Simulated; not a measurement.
# AlH2(nPr) (C3H9Al): a spread of methods and bases

Aim: run AlH2(nPr) (C3H9Al) under a spread of inputs, and see what each costs and gives.

Program: an electronic-structure code, Gaussian basis. Level of theory: the settings change from run to run. These are calculated values, not measurements.

### 1 The geometry

The geometry comes from an earlier relaxation with r2SCAN-D4/def2-SVP; it is a stationary point, not always the lowest conformer.

13 atoms, charge 0, spin multiplicity 1.

Atoms are counted from 1 here; the program's logs count them from 0.

Bond lengths: Al1–H2 1.595 Å, Al1–H3 1.595 Å, Al1–C4 1.967 Å, C4–C5 1.544 Å, C4–H7 1.107 Å, C4–H8 1.107 Å, C5–C6 1.527 Å, C5–H9 1.107 Å, C5–H10 1.107 Å, C6–H11 1.103 Å, C6–H12 1.102 Å, C6–H13 1.103 Å. Angles: H2–Al1–H3 118.6°, H2–Al1–C4 120.8°, H3–Al1–C4 120.5°, Al1–C4–C5 113.1°, Al1–C4–H7 109.9°, Al1–C4–H8 110.1°, C5–C4–H7 108.7°, C5–C4–H8 108.9°, H7–C4–H8 105.9°, C4–C5–C6 113.2°, C4–C5–H9 110.1°, C4–C5–H10 110.0°, C6–C5–H9 108.8°, C6–C5–H10 108.8°, H9–C5–H10 105.6°, C5–C6–H11 110.8°, C5–C6–H12 111.9°, C5–C6–H13 110.8° and more.

### 2 B97/6-31++G**

Set apart from the defaults: charge +1, multiplicity 2, restricted open-shell orbitals, relativity set to scalar, the search for lower states set to off.

File in.yaml:

```yaml
crystal:
  periodic: [false, false, false]
  atoms:
    - {symbol: Al, position_ang: [1.159804, 1.955129, 0.790611]}
    - {symbol: H, position_ang: [2.754149, 1.977699, 0.818226]}
    - {symbol: H, position_ang: [0.377120, 3.342604, 0.714450]}
    - {symbol: C, position_ang: [0.175741, 0.251789, 0.773293]}
    - {symbol: C, position_ang: [-0.160679, -0.240311, -0.650717]}
    - {symbol: C, position_ang: [-0.928370, -1.560596, -0.666537]}
    - {symbol: H, position_ang: [-0.766879, 0.355841, 1.345182]}
    - {symbol: H, position_ang: [0.760792, -0.530676, 1.293843]}
    - {symbol: H, position_ang: [0.768436, -0.361373, -1.240289]}
    - {symbol: H, position_ang: [-0.754758, 0.525012, -1.186029]}
    - {symbol: H, position_ang: [-1.883376, -1.465446, -0.123586]}
    - {symbol: H, position_ang: [-1.154892, -1.891369, -1.693511]}
    - {symbol: H, position_ang: [-0.347087, -2.358293, -0.174946]}
basis:
  gaussian: {orbitals: "6-31++G**"}
total_charge: 1
magnetization: {spin_polarized: false, initial_magnetization: 1}
hamiltonian: {xc: {name: B97}, pseudopotentials: {relativity: scalar}}
scf: {lower_state_search: off}
output: {forces: true}
```

The run is started by

```
$ dft run in.yaml --threads 4 --pin off --events-out ev --progress --plain --max-ram 3916MiB
```

Standard output:

```text
Functional definition: B97
  name "B97"
  cite "Becke, J. Chem. Phys. 107, 8554 (1997) doi:10.1063/1.475007"
  parameter cx = 0.1943
  parameter cx0 = 0.8094
  parameter cx1 = 0.5073
  parameter cx2 = 0.7481
  parameter css0 = 0.1737
  parameter css1 = 2.3487
  parameter css2 = -2.4868
  parameter cos0 = 0.9454
  parameter cos1 = 0.7471
  parameter cos2 = -4.5961
  exchange = spin_sum(e_x_unif_s*poly(b97_u_x, cx0, cx1, cx2)) + cx*exact_x
  correlation = spin_sum(e_c_pw_same_spin*poly(b97_u_same, css0, css1, css2))
      + integral(e_c_pw_opposite_spin*poly(b97_u_opposite, cos0, cos1, cos2))
these checks for a lower state are left out or cut short: stability, starts, cluster_reference, orbital_swaps, neighbouring_geometries, increment
1203 factors; integrals over basis functions are off by at most 1.6e-3 eV
mean field evaluation 1: about -9828.9462 eV, gradient 9.7e1 eV
mean field evaluation 2: about -9829.1479 eV, gradient 9.6e1 eV
mean field evaluation 4: about -9849.9421 eV, gradient 3.1e1 eV
mean field evaluation 8: about -9854.7744 eV, gradient 2.4e0 eV
mean field evaluation 16: about -9854.8163 eV, gradient 6.2e-3 eV
mean field -9854.81631463 eV, -362.1578197281 hartree, gradient 8.9e-6 eV, S^2 0.750000; 0 other end points of the search recorded, 0 dependent functions left out
the calculation of the forces begins
reference -9854.81638122 eV, -362.1578221754 hartree; 20, 19 occupied and 114, 115 virtual orbitals, 1203 factors
Total energy: -9854.81638122 eV, -362.1578221754 hartree
Relativity: scalar
Atom 0 at     1.159804     1.955129     0.790611 Å, force     1.282372     2.274182    -0.045833 eV/Å
Atom 1 at     2.754149     1.977699     0.818226 Å, force    -0.129584    -0.575807     0.031739 eV/Å
Atom 2 at     0.377120     3.342604     0.714450 Å, force    -0.421353    -0.406042     0.018536 eV/Å
Atom 3 at     0.175741     0.251789     0.773293 Å, force    -2.405980    -4.161144    -0.335847 eV/Å
Atom 4 at    -0.160679    -0.240311    -0.650717 Å, force     1.415191     2.511749    -1.132085 eV/Å
Atom 5 at    -0.928370    -1.560596    -0.666537 Å, force    -0.767265    -1.403699     1.268680 eV/Å
Atom 6 at    -0.766879     0.355841     1.345182 Å, force     0.274125     0.901818     0.123063 eV/Å
Atom 7 at     0.760792    -0.530676     1.293843 Å, force     0.642476     0.673692     0.103333 eV/Å
Atom 8 at     0.768436    -0.361373    -1.240289 Å, force    -0.197700    -0.148867     0.149545 eV/Å
Atom 9 at    -0.754758     0.525012    -1.186029 Å, force    -0.020556    -0.248645     0.145366 eV/Å
Atom 10 at    -1.883376    -1.465446    -0.123586 Å, force     0.170389    -0.021410    -0.147873 eV/Å
Atom 11 at    -1.154892    -1.891369    -1.693511 Å, force     0.270329     0.465825    -0.038291 eV/Å
Atom 12 at    -0.347087    -2.358293    -0.174946 Å, force    -0.112445     0.138348    -0.140333 eV/Å
Dipole moment:     0.087764     0.134299     0.219424 e Å
Checks for a lower state left out: stability, starts, cluster_reference, orbital_swaps, neighbouring_geometries, increment
```

Wall time 6 s (4 threads of Intel Xeon Platinum 8259CL at 2.50GHz, shared host).

Largest force 4.818 eV/Å.

### 3 B97/def2-SVP

Set apart from the defaults: coordinates scaled by 1.12, a grid of angular degree 47, relativity set to scalar.

File in.yaml:

```yaml
crystal:
  periodic: [false, false, false]
  atoms:
    - {symbol: Al, position_ang: [1.298980, 2.189744, 0.885484]}
    - {symbol: H, position_ang: [3.084647, 2.215023, 0.916414]}
    - {symbol: H, position_ang: [0.422374, 3.743717, 0.800183]}
    - {symbol: C, position_ang: [0.196830, 0.282004, 0.866088]}
    - {symbol: C, position_ang: [-0.179961, -0.269148, -0.728803]}
    - {symbol: C, position_ang: [-1.039775, -1.747868, -0.746521]}
    - {symbol: H, position_ang: [-0.858905, 0.398542, 1.506603]}
    - {symbol: H, position_ang: [0.852087, -0.594357, 1.449104]}
    - {symbol: H, position_ang: [0.860648, -0.404738, -1.389123]}
    - {symbol: H, position_ang: [-0.845329, 0.588014, -1.328353]}
    - {symbol: H, position_ang: [-2.109381, -1.641300, -0.138416]}
    - {symbol: H, position_ang: [-1.293479, -2.118333, -1.896732]}
    - {symbol: H, position_ang: [-0.388737, -2.641288, -0.195940]}
basis:
  gaussian: {orbitals: def2-SVP, final_grid: {core_spheres: 20, valence_spheres: 16, degree: 47}}
hamiltonian: {xc: {name: B97}, pseudopotentials: {relativity: scalar}}
scf: {omitted_lower_state_checks: [starts]}
output: {forces: true}
```

The command is unchanged.

Standard output:

```text
Functional definition: B97
  name "B97"
  cite "Becke, J. Chem. Phys. 107, 8554 (1997) doi:10.1063/1.475007"
  parameter cx = 0.1943
  parameter cx0 = 0.8094
  parameter cx1 = 0.5073
  parameter cx2 = 0.7481
  parameter css0 = 0.1737
  parameter css1 = 2.3487
  parameter css2 = -2.4868
  parameter cos0 = 0.9454
  parameter cos1 = 0.7471
  parameter cos2 = -4.5961
  exchange = spin_sum(e_x_unif_s*poly(b97_u_x, cx0, cx1, cx2)) + cx*exact_x
  correlation = spin_sum(e_c_pw_same_spin*poly(b97_u_same, css0, css1, css2))
      + integral(e_c_pw_opposite_spin*poly(b97_u_opposite, cos0, cos1, cos2))
these checks for a lower state are left out or cut short: starts
1070 factors; integrals over basis functions are off by at most 1.7e-3 eV
mean field evaluation 1: about -9850.7734 eV, gradient 4.6e1 eV
mean field evaluation 2: about -9841.1195 eV, gradient 7.1e1 eV
mean field evaluation 4: about -9856.8216 eV, gradient 3.7e0 eV
mean field evaluation 8: about -9856.9816 eV, gradient 1.3e-1 eV
mean field evaluation 16: about -9856.9816 eV, gradient 2.2e-5 eV
mean field -9856.98163559 eV, -362.2373938056 hartree, gradient 6.4e-6 eV, S^2 0.000000; 0 other end points of the search recorded, 0 dependent functions left out
the calculation of the forces begins
reference -9856.98166481 eV, -362.2373948795 hartree; 20, 20 occupied and 85, 85 virtual orbitals, 1070 factors
Total energy: -9856.98166481 eV, -362.2373948795 hartree
Relativity: scalar
Atom 0 at     1.298980     2.189744     0.885484 Å, force    -0.151909    -0.252678    -0.165133 eV/Å
Atom 1 at     3.084647     2.215023     0.916414 Å, force    -1.798634    -0.037598    -0.011347 eV/Å
Atom 2 at     0.422374     3.743717     0.800183 Å, force     0.872914    -1.569322     0.103973 eV/Å
Atom 3 at     0.196830     0.282004     0.866088 Å, force    -0.628678    -1.076716     0.130189 eV/Å
Atom 4 at    -0.179961    -0.269148    -0.728803 Å, force     0.007516     0.035512    -0.392814 eV/Å
Atom 5 at    -1.039775    -1.747868    -0.746521 Å, force    -0.091673    -0.167613     0.197651 eV/Å
Atom 6 at    -0.858905     0.398542     1.506603 Å, force     2.528114    -0.284188    -1.627755 eV/Å
Atom 7 at     0.852087    -0.594357     1.449104 Å, force    -1.580253     2.102009    -1.493301 eV/Å
Atom 8 at     0.860648    -0.404738    -1.389123 Å, force    -2.545221     0.266847     1.728591 eV/Å
Atom 9 at    -0.845329     0.588014    -1.328353 Å, force     1.578413    -2.133567     1.582659 eV/Å
Atom 10 at    -2.109381    -1.641300    -0.138416 Å, force     2.682893    -0.185123    -1.508842 eV/Å
Atom 11 at    -1.293479    -2.118333    -1.896732 Å, force     0.687172     1.020979     2.823270 eV/Å
Atom 12 at    -0.388737    -2.641288    -0.195940 Å, force    -1.560655     2.281459    -1.367141 eV/Å
Dipole moment:    -0.066111    -0.114208     0.021573 e Å
Checks for a lower state left out: starts
```

It took 2.4 s on 4 threads of Intel Xeon Platinum 8259CL at 2.50GHz, shared host.

Largest force 3.090 eV/Å, dipole 0.64 D.

### 4 MP2/def2-mTZVP

Set apart from the defaults: multiplicity 3, restricted open-shell orbitals, high accuracy.

File in.yaml:

```yaml
crystal:
  periodic: [false, false, false]
  atoms:
    - {symbol: Al, position_ang: [1.159804, 1.955129, 0.790611]}
    - {symbol: H, position_ang: [2.754149, 1.977699, 0.818226]}
    - {symbol: H, position_ang: [0.377120, 3.342604, 0.714450]}
    - {symbol: C, position_ang: [0.175741, 0.251789, 0.773293]}
    - {symbol: C, position_ang: [-0.160679, -0.240311, -0.650717]}
    - {symbol: C, position_ang: [-0.928370, -1.560596, -0.666537]}
    - {symbol: H, position_ang: [-0.766879, 0.355841, 1.345182]}
    - {symbol: H, position_ang: [0.760792, -0.530676, 1.293843]}
    - {symbol: H, position_ang: [0.768436, -0.361373, -1.240289]}
    - {symbol: H, position_ang: [-0.754758, 0.525012, -1.186029]}
    - {symbol: H, position_ang: [-1.883376, -1.465446, -0.123586]}
    - {symbol: H, position_ang: [-1.154892, -1.891369, -1.693511]}
    - {symbol: H, position_ang: [-0.347087, -2.358293, -0.174946]}
basis:
  gaussian: {orbitals: def2-mTZVP}
magnetization: {spin_polarized: false, initial_magnetization: 2}
hamiltonian: {xc: {name: HF}}
correlation: {method: mp2}
accuracy: high
output: {forces: true}
```

The command is unchanged.

Standard output:

```text
Functional definition: HF
  name "HF"
  cite "Fock, Z. Phys. 61, 126 (1930) doi:10.1007/BF01340294"
  parent pbe
  exchange = exact_x
  correlation = 0
2345 factors; integrals over basis functions are off by at most 1.4e-8 eV
mean field evaluation 1: about -9805.8205 eV, gradient 3.8e1 eV
mean field evaluation 2: about -9805.9807 eV, gradient 3.8e1 eV
mean field evaluation 4: about -9810.5664 eV, gradient 1.4e1 eV
mean field evaluation 8: about -9811.3941 eV, gradient 1.3e0 eV
mean field evaluation 16: about -9811.6598 eV, gradient 6.6e-1 eV
mean field evaluation 32: about -9811.4764 eV, gradient 3.1e0 eV
mean field evaluation 64: about -9812.2542 eV, gradient 2.5e0 eV
mean field evaluation 96: about -9812.3011 eV, gradient 4.6e-1 eV
mean field -9812.32007416 eV, -360.5961116961 hartree, gradient 1.2e-8 eV, S^2 2.000000; 13 other end points of the search recorded, 0 dependent functions left out
mean field evaluation 128: about -9811.5884 eV, gradient 1.0e0 eV
mean field evaluation 160: about -9811.6347 eV, gradient 1.9e0 eV
8 core orbitals not correlated: weight in the atoms' cores, before any rotation towards them, 1.000 or more for the frozen orbitals, at most 0.000 for the correlated occupied ones
reference -9812.32007416 eV, -360.5961116961 hartree; 13, 11 occupied and 85, 87 virtual orbitals, 2345 factors
second order -12.22268284 eV of doubles, -0.06729180 eV of singles
the calculation of the forces begins
Total energy: -9824.61004880 eV, -361.0477599335 hartree
Atom 0 at     1.159804     1.955129     0.790611 Å, force     1.892125     3.265045     0.323400 eV/Å
Atom 1 at     2.754149     1.977699     0.818226 Å, force    -0.078861    -0.700172    -0.028385 eV/Å
Atom 2 at     0.377120     3.342604     0.714450 Å, force    -0.562884    -0.423004    -0.046626 eV/Å
Atom 3 at     0.175741     0.251789     0.773293 Å, force    -3.023796    -5.137635    -0.631963 eV/Å
Atom 4 at    -0.160679    -0.240311    -0.650717 Å, force     0.830775     1.462377    -1.016328 eV/Å
Atom 5 at    -0.928370    -1.560596    -0.666537 Å, force    -0.392428    -0.711468     0.887742 eV/Å
Atom 6 at    -0.766879     0.355841     1.345182 Å, force     0.599004     0.931547    -0.068515 eV/Å
Atom 7 at     0.760792    -0.530676     1.293843 Å, force     0.526999     0.987790    -0.061268 eV/Å
Atom 8 at     0.768436    -0.361373    -1.240289 Å, force    -0.373945     0.069623     0.393550 eV/Å
Atom 9 at    -0.754758     0.525012    -1.186029 Å, force     0.259603    -0.306025     0.363890 eV/Å
Atom 10 at    -1.883376    -1.465446    -0.123586 Å, force     0.317986    -0.063923    -0.242238 eV/Å
Atom 11 at    -1.154892    -1.891369    -1.693511 Å, force     0.227534     0.372159     0.351127 eV/Å
Atom 12 at    -0.347087    -2.358293    -0.174946 Å, force    -0.222111     0.253687    -0.224384 eV/Å
Dipole moment:    -0.597572    -1.023111    -0.213883 e Å
```

Run time: 12 s. Hardware: 4 threads of Intel Xeon Platinum 8259CL at 2.50GHz, shared host; peak memory 0.8 GiB.

Largest force 5.995 eV/Å, dipole 5.78 D.

### 5 PBE0/6-31++G**

Options: atoms shaken by 0.03 Å, D3(BJ) dispersion.

File in.yaml:

```yaml
crystal:
  periodic: [false, false, false]
  atoms:
    - {symbol: Al, position_ang: [1.144214, 2.011360, 0.811940]}
    - {symbol: H, position_ang: [2.754851, 2.005652, 0.796687]}
    - {symbol: H, position_ang: [0.331247, 3.338893, 0.676378]}
    - {symbol: C, position_ang: [0.137900, 0.240286, 0.703480]}
    - {symbol: C, position_ang: [-0.145412, -0.218050, -0.677730]}
    - {symbol: C, position_ang: [-0.922016, -1.593026, -0.644791]}
    - {symbol: H, position_ang: [-0.786107, 0.344432, 1.309747]}
    - {symbol: H, position_ang: [0.715690, -0.513273, 1.313070]}
    - {symbol: H, position_ang: [0.809513, -0.364614, -1.269298]}
    - {symbol: H, position_ang: [-0.769658, 0.506542, -1.171441]}
    - {symbol: H, position_ang: [-1.840818, -1.461714, -0.111271]}
    - {symbol: H, position_ang: [-1.127004, -1.900399, -1.697204]}
    - {symbol: H, position_ang: [-0.318396, -2.344126, -0.115067]}
basis:
  gaussian: {orbitals: "6-31++G**"}
hamiltonian: {xc: {name: PBE0}, dispersion: d3bj}
```

Same command.

Standard output:

```text
Functional definition: PBE0
  name "PBE0"
  cite "Adamo & Barone, J. Chem. Phys. 110, 6158 (1999) doi:10.1063/1.478522"
  cite "Perdew, Burke & Ernzerhof, Phys. Rev. Lett. 77, 3865 (1996) doi:10.1103/PhysRevLett.77.3865"
  parent pbe
  parameter a = 0.25
  parameter kappa = 0.804
  parameter beta = 0.06672455060314922
  exchange = (1 - a)*pbe_x(kappa = kappa, mu = beta*pi^2/3) + a*exact_x
  correlation = pbe_c(beta = beta)
1433 factors; their error is unknown
mean field evaluation 1: about -9834.1254 eV, gradient 7.1e1 eV
mean field evaluation 2: about -9807.6277 eV, gradient 1.1e2 eV
mean field evaluation 4: about -9846.7293 eV, gradient 5.8e0 eV
mean field evaluation 8: about -9846.8080 eV, gradient 7.6e-2 eV
mean field evaluation 16: about -9846.8171 eV, gradient 2.4e-5 eV
mean field -9846.81708890 eV, -361.8638536048 hartree, gradient 2.4e-5 eV, S^2 0.000000; 0 other end points of the search recorded, 0 dependent functions left out
reference -9846.81715964 eV, -361.8638562042 hartree; 20, 20 occupied and 114, 114 virtual orbitals, 1433 factors
Total energy: -9847.01895250 eV, -361.8712719552 hartree
```

Run time: 1.4 s. Hardware: 4 threads of Intel Xeon Platinum 8259CL at 2.50GHz, shared host.

### 6 All runs side by side

```
         level  charge  multiplicity  geometry  functions  energy (eV)   time
 B97/6-31++G**       1             2   relaxed        134    -9854.816    6 s
  B97/def2-SVP       0             1    scaled        105    -9856.982  2.4 s
MP2/def2-mTZVP       0             3   relaxed        106    -9824.610   12 s
PBE0/6-31++G**       0             1    shaken        134    -9847.019  1.4 s
```

### 7 What came out

| quantity | value |
| --- | --- |
| runs | 4 |
| quickest | PBE0/6-31++G**, 1.4 s |
| slowest | MP2/def2-mTZVP, 12 s |

In words: The runs differ in state or geometry as well as level, so their energies can't be set against each other. Run time spans a factor of 9, from PBE0/6-31++G** to MP2/def2-mTZVP. The jobs differ in tasks and options as well as level.
